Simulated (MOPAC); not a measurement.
Input for MOPAC: PM6 on LiH, a point of a bond scan (R = 2.784 Å).

```
PM6 1SCF PRECISE CHARGE=0 THREADS=1
HLi

Li    -0.00000000 1    -0.00000000 1    -0.39767504 1
H      0.00000000 1     0.00000000 1     2.38605024 1
```

The log:

```
*******************************************************************************
 **                                                                           **
 **                              MOPAC v23.2.5                                **
 **                                                                           **
 *******************************************************************************
 ** MOPAC's Digital Object Identifier: https://doi.org/10.5281/zenodo.6511958 **
 **                                                                           **
 ** Please cite the open-source release paper for use of this MOPAC version:  **
 ** J. E. Moussa and J. J. P. Stewart (2026)                                  **
 ** MOPAC: An open-source semiempirical molecular orbital program             **
 ** J. Open Source Softw., 11(119), 8025, https://doi.org/10.21105/joss.08025 **
 *******************************************************************************

                              PM6 CALCULATION RESULTS

 *******************************************************************************
 *  PM6        - The PM6 Hamiltonian to be used
 *
 *
 *
 *                 CHARGE ON SYSTEM = 0
 *
 *
 *
 *  PRECISE    - TIGHTER CRITERIA TO BE USED
 *  1SCF       - DO 1 SCF AND THEN STOP
 *  THREADS=1  - MULTI-THREADING NOT USED
 *  T=         - A TIME OF 172800.0 SECONDS REQUESTED
 *  DUMP=N     - RESTART FILE WRITTEN EVERY 7200.0 SECONDS REQUESTED
 *******************************************************************************
PM6 1SCF PRECISE CHARGE=0 THREADS=1
 HLi

   ATOM   CHEMICAL          X               Y               Z
  NUMBER   SYMBOL      (ANGSTROMS)     (ANGSTROMS)     (ANGSTROMS)

     1      Li         -0.00000000  *  -0.00000000  *  -0.39767504  *
     2       H          0.00000000  *   0.00000000  *   2.38605024  *



          CARTESIAN COORDINATES

    NO.       ATOM           X           Y           Z

     1        Li         -0.0000     -0.0000     -0.3977
     2         H          0.0000      0.0000      2.3861

 General Reference for PM6:
 "Optimization of Parameters for Semiempirical Methods V: Modification of NDDO Approximations
 and Application to 70 Elements", J. J. P. Stewart, J. Mol. Mod., 13, 1173-1213 (2007)
 URL: https://link.springer.com/article/10.1007/s00894-007-0233-4

           Empirical Formula: H Li  =     2 atoms



      MOLECULAR POINT GROUP   :   C*v


      RHF CALCULATION, NO. OF DOUBLY OCCUPIED LEVELS = 1


 -------------------------------------------------------------------------------
 PM6 1SCF PRECISE CHARGE=0 THREADS=1
 HLi



     1SCF WAS SPECIFIED, SO BFGS WAS NOT USED
     SCF FIELD WAS ACHIEVED


                              PM6 CALCULATION
                                                       MOPAC v23.2.5 Linux




          FINAL HEAT OF FORMATION =        126.75254 KCAL/MOL =     530.33261 KJ/MOL


          COSMO AREA              =         69.65 SQUARE ANGSTROMS
          COSMO VOLUME            =         49.42 CUBIC ANGSTROMS

          IONIZATION POTENTIAL    =          4.247253 EV
          HOMO LUMO ENERGIES (EV) =         -4.247  1.921
          NO. OF FILLED LEVELS    =          1
          MOLECULAR WEIGHT        =          7.9479         POINT GROUP:  C*v

          MOLECULAR DIMENSIONS (Angstroms)

            Atom       Atom       Distance
            H     2   Li     1     2.78373
            H     2   Li     1     0.00000
           Li     1    H     2     0.00000


          SCF CALCULATIONS        =          1





   ATOM   CHEMICAL          X               Y               Z
  NUMBER   SYMBOL      (ANGSTROMS)     (ANGSTROMS)     (ANGSTROMS)

     1      Li         -0.00000000  *  -0.00000000  *  -0.39767504  *
     2       H          0.00000000  *   0.00000000  *   2.38605024  *

                             CARTESIAN COORDINATES

   1   Li       -0.000000000    -0.000000000    -0.397675040
   2    H        0.000000000     0.000000000     2.386050240


           Empirical Formula: H Li  =     2 atoms



      MOLECULAR POINT GROUP   :   C*v


                  EIGENVALUES
  -4.24725   1.92142   9.00015   9.00015   9.04835


              NET ATOMIC CHARGES AND DIPOLE CONTRIBUTIONS

  ATOM NO.   TYPE          CHARGE      No. of ELECS.   s-Pop       p-Pop
    1         Li           0.516479        0.4835     0.48312     0.00040
    2          H          -0.516479        1.5165     1.51648
 DIPOLE           X         Y         Z       TOTAL
 POINT-CHG.     0.000     0.000    -6.906     6.906
 HYBRID         0.000     0.000    -0.025     0.025
 SUM            0.000     0.000    -6.931     6.931


          ATOMIC ORBITAL ELECTRON POPULATIONS

     Atom    s        px        py        pz
    1 Li   0.48312   0.00000   0.00000   0.00040
    2  H   1.51648

 **********************
 *                    *
 * JOB ENDED NORMALLY *
 *                    *
 **********************




 == MOPAC DONE ==
```

The run finished.

Cost: around 0.05 core-seconds (rough).
